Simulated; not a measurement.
**SiH3Cl (singlet): one geometry, many settings at distance Cl1–H2 along a hydrogen transfer = 1.679 Å**

Aim: run SiH3Cl (singlet) at one geometry under a spread of methods and options, and see what each costs and gives.

Method: the settings change from run to run; program: unnamed code, Gaussian basis.

7 further runs of the same task are left out: 2 for a mislabelled method, 5 that didn't finish.

### 1 What is computed

The geometry derives from fragments relaxed apart (PBE0/def2-TZVP) and kept rigid, so it is no stationary point. A hydrogen atom is moved between rigid fragments.

5 atoms, charge 0, spin multiplicity 1.

Atoms are counted from 1 here; the program's logs count them from 0.

Bond lengths: H2–Si3 1.440 Å, Si3–H4 1.526 Å, Si3–H5 1.526 Å. Angles: H2–Si3–H4 113.7°, H2–Si3–H5 113.7°, H4–Si3–H5 91.2°.

### 2 MP2 on UHF/cc-pVDZ

in.yaml reads:

```yaml
crystal:
  periodic: [false, false, false]
  atoms:
    - {symbol: Cl, position_ang: [-1.454466, 0.026478, 0.000000]}
    - {symbol: H, position_ang: [0.224534, 0.026478, 0.000000]}
    - {symbol: Si, position_ang: [1.664534, 0.026478, 0.000000]}
    - {symbol: H, position_ang: [2.276715, -0.847806, 1.090012]}
    - {symbol: H, position_ang: [2.276715, -0.847806, -1.090012]}
basis:
  gaussian: {orbitals: cc-pVDZ}
magnetization: {spin_polarized: true, initial_magnetization: 0}
correlation: {method: mp2, electrons: outside_noble_gas}
```

Started as:

```
dft run in.yaml --threads 1 --pin off --events-out ev --progress --plain --max-ram 2393MiB
```

The log of the run:

```text
Functional definition: HF
  name "HF"
  cite "Fock, Z. Phys. 61, 126 (1930) doi:10.1007/BF01340294"
  parent pbe
  exchange = exact_x
  correlation = 0
511 factors; integrals over basis functions are off by at most 1.3e-3 eV
mean field evaluation 1: about -20407.6883 eV, gradient 1.4e1 eV
mean field evaluation 2: about -20407.6897 eV, gradient 1.4e1 eV
mean field evaluation 4: about -20409.3938 eV, gradient 1.2e0 eV
mean field evaluation 8: about -20409.4362 eV, gradient 6.6e-3 eV
mean field evaluation 16: about -20410.3966 eV, gradient 3.7e-3 eV
mean field evaluation 32: about -20410.3965 eV, gradient 2.1e-5 eV
mean field evaluation 64: about -20410.3933 eV, gradient 2.6e-1 eV
mean field -20410.39648707 eV, -750.0682362361 hartree, gradient 2.0e-6 eV, S^2 0.882571; 7 other end points of the search recorded, 0 dependent functions left out
10 core orbitals not correlated: weight in the atoms' cores, before any rotation towards them, 1.000 or more for the frozen orbitals, at most 0.000 for the correlated occupied ones
reference -20410.39648707 eV, -750.0682362361 hartree; 7, 7 occupied and 34, 34 virtual orbitals, 511 factors
second order -6.07199373 eV of doubles, -0.00000000 eV of singles
Total energy: -20416.46848080 eV, -750.2913778899 hartree
```

It took 1.3 s on 1 thread of Arm Neoverse V2, shared host.

From the report: ⟨S²⟩ of the determinant 0.883 (pure singlet: 0.00). The determinant is far from a pure spin state, so its energy mixes those of several spin states (harmless only where they are near-degenerate, as at dissociation).

### 3 HF/6-31G*

in.yaml, as its differences from that of step 2:

```diff
@@ -9,4 +9,5 @@
 basis:
-  gaussian: {orbitals: cc-pVDZ}
+  gaussian: {orbitals: "6-31G*", fitting: {mean_field: def2-universal-jkfit}}
 magnetization: {spin_polarized: true, initial_magnetization: 0}
-correlation: {method: mp2, electrons: outside_noble_gas}
+hamiltonian: {xc: hf}
+output: {orbitals: {seedname: orbitals}}
```

The command is unchanged.

The log of the run:

```text
Functional definition: HF
  name "HF"
  cite "Fock, Z. Phys. 61, 126 (1930) doi:10.1007/BF01340294"
  parent pbe
  exchange = exact_x
  correlation = 0
310 factors; integrals over basis functions are off by at most 8.9e-2 eV
mean field evaluation 1: about -20406.4998 eV, gradient 1.4e1 eV
mean field evaluation 2: about -20407.7184 eV, gradient 8.8e0 eV
mean field evaluation 4: about -20408.2116 eV, gradient 5.1e-1 eV
mean field evaluation 8: about -20408.4491 eV, gradient 1.5e0 eV
mean field evaluation 16: about -20408.8551 eV, gradient 2.4e0 eV
mean field evaluation 32: about -20409.1976 eV, gradient 6.7e-1 eV
mean field -20409.21437459 eV, -750.0247944039 hartree, gradient 2.0e-5 eV, S^2 0.887531; 3 other end points of the search recorded, 0 dependent functions left out
reference -20409.21437459 eV, -750.0247944039 hartree; 17, 17 occupied and 27, 27 virtual orbitals, 310 factors
Total energy: -20409.21437459 eV, -750.0247944039 hartree
```

Run time: 0.66 s. Hardware: 1 thread of Arm Neoverse V2, shared host.

From the report: ⟨S²⟩ of the determinant 0.888 (pure singlet: 0.00). The determinant is far from a pure spin state, so its energy mixes those of several spin states (harmless only where they are near-degenerate, as at dissociation).

### 4 CCSD on UHF/def2-SVP

in.yaml, as its differences from that of step 3:

```diff
@@ -9,5 +9,6 @@
 basis:
-  gaussian: {orbitals: "6-31G*", fitting: {mean_field: def2-universal-jkfit}}
+  gaussian: {orbitals: def2-SVP}
 magnetization: {spin_polarized: true, initial_magnetization: 0}
-hamiltonian: {xc: hf}
-output: {orbitals: {seedname: orbitals}}
+correlation: {method: ccsd, electrons: outside_noble_gas}
+scf: {lower_state_search: off}
+output: {forces: true}
```

Same command.

The log of the run, cut to the lines that bear on the results:

```text
Functional definition: HF
  name "HF"
  cite "Fock, Z. Phys. 61, 126 (1930) doi:10.1007/BF01340294"
  parent pbe
[...]
486 factors; integrals over basis functions are off by at most 1.2e-3 eV
[...]
mean field -20403.77017218 eV, -749.8247236555 hartree, gradient 2.7e-6 eV, S^2 0.892618; 1 other end points of the search recorded, 0 dependent functions left out
10 core orbitals not correlated: weight in the atoms' cores, before any rotation towards them, 1.000 or more for the frozen orbitals, at most 0.000 for the correlated occupied ones
reference -20403.77017218 eV, -749.8247236555 hartree; 7, 7 occupied and 34, 34 virtual orbitals, 486 factors
second order -5.97509815 eV of doubles, -0.00000000 eV of singles
cycle   1  -6.79000465 eV  change   -8.1e-1 eV  update   7.1e-2
[...]
cycle  23  -7.16260980 eV  change    7.5e-7 eV  update   6.3e-7
[...]
Total energy: -20410.93278198 eV, -750.0879447107 hartree
Atom 0 at    -1.454466     0.026478     0.000000 Å, force    -0.007394    -0.292583     0.000000 eV/Å
Atom 1 at     0.224534     0.026478     0.000000 Å, force    -2.664635     0.716603    -0.000000 eV/Å
Atom 2 at     1.664534     0.026478     0.000000 Å, force     3.435008    -1.708620    -0.000000 eV/Å
Atom 3 at     2.276715    -0.847806     1.090012 Å, force    -0.381490     0.642300     0.109372 eV/Å
Atom 4 at     2.276715    -0.847806    -1.090012 Å, force    -0.381490     0.642300    -0.109372 eV/Å
Dipole moment:     0.452968     0.105567     0.000000 e Å
Checks for a lower state left out: starts, cluster_reference, orbital_swaps, neighbouring_geometries, increment
```

Run time: 4.4 s. Hardware: 1 thread of Arm Neoverse V2, shared host.

From the report: ⟨S²⟩ of the determinant 0.893 (pure singlet: 0.00); correlation -7.1626 eV; T1 0.037; largest double amplitude 0.09. The determinant is far from a pure spin state, so its energy mixes those of several spin states (harmless only where they are near-degenerate, as at dissociation).

### 5 CCSD(T) on UHF/def2-SVP

in.yaml, as its differences from that of step 4:

```diff
@@ -11,4 +11,2 @@
 magnetization: {spin_polarized: true, initial_magnetization: 0}
-correlation: {method: ccsd, electrons: outside_noble_gas}
-scf: {lower_state_search: off}
-output: {forces: true}
+correlation: {method: ccsd_t, electrons: outside_noble_gas}
```

Launched as before.

The log of the run, cut to the lines that bear on the results:

```text
Functional definition: HF
  name "HF"
  cite "Fock, Z. Phys. 61, 126 (1930) doi:10.1007/BF01340294"
  parent pbe
[...]
486 factors; integrals over basis functions are off by at most 1.2e-3 eV
[...]
mean field -20403.77017218 eV, -749.8247236555 hartree, gradient 2.7e-6 eV, S^2 0.892618; 12 other end points of the search recorded, 0 dependent functions left out
determinant -20403.77017218 eV, -749.8247236555 hartree, with singles and doubles -20410.90798095 eV, -750.0870332897 hartree
determinant -20402.37117436 eV, -749.7733114338 hartree, with singles and doubles -20409.38246444 eV, -750.0309715917 hartree
determinant -20402.34966825 eV, -749.7725210991 hartree, with singles and doubles -20409.34112578 eV, -750.0294524243 hartree
determinant -20401.45848714 eV, -749.7397707973 hartree, with singles and doubles -20409.68995074 eV, -750.0422715049 hartree
determinant -20402.71605873 eV, -749.7859857008 hartree, with singles and doubles -20410.87126973 eV, -750.0856841770 hartree
determinant -20403.77017218 eV, -749.8247236555 hartree, with singles and doubles -20410.93278176 eV, -750.0879447024 hartree
determinant -20402.71605873 eV, -749.7859857008 hartree, with singles and doubles -20410.87370074 eV, -750.0857735152 hartree
10 core orbitals not correlated: weight in the atoms' cores, before any rotation towards them, 1.000 or more for the frozen orbitals, at most 0.000 for the correlated occupied ones
reference -20403.77017218 eV, -749.8247236555 hartree; 7, 7 occupied and 34, 34 virtual orbitals, 486 factors
second order -5.97509815 eV of doubles, -0.00000000 eV of singles
cycle   1  -7.16261181 eV  change   -2.2e-6 eV  update   5.6e-6
perturbative correction -0.16694946 eV, -0.0061352796 hartree
Total energy: -20411.09973345 eV, -750.0940800640 hartree
```

Wall time 7.5 s (1 thread of Arm Neoverse V2, shared host).

From the report: ⟨S²⟩ of the determinant 0.893 (pure singlet: 0.00); correlation -7.3296 eV; T1 0.037; largest double amplitude 0.09. The determinant is far from a pure spin state, so its energy mixes those of several spin states (harmless only where they are near-degenerate, as at dissociation).

### 6 All runs side by side

Where basis and cores are those of an earlier RCCSDT(Q)/cc-pVDZ run (-20418.0625 eV), and the state is the same kind, the miss against it is given.

| level | correlated | functions | energy (eV) | from RCCSDT(Q) (meV) | time |
| --- | --- | --- | --- | --- | --- |
| MP2 on UHF/cc-pVDZ | outside noble gas | 51 | -20416.4685 | 1594.0 | 1.3 s |
| HF/6-31G* |  | 44 | -20409.2144 |  | 0.66 s |
| CCSD on UHF/def2-SVP | outside noble gas | 51 | -20410.9328 |  | 4.4 s |
| CCSD(T) on UHF/def2-SVP | outside noble gas | 51 | -20411.0997 |  | 7.5 s |

### 7 Results

```
quantity                           value
    runs                               4
quickest               HF/6-31G*, 0.66 s
 slowest  CCSD(T) on UHF/def2-SVP, 7.5 s
```

Total energies in different bases, with other cores or another treatment of relativity can't be set against each other. CCSD(T) on UHF/def2-SVP took 11 times as long as HF/6-31G*; the jobs differ in more than the method.
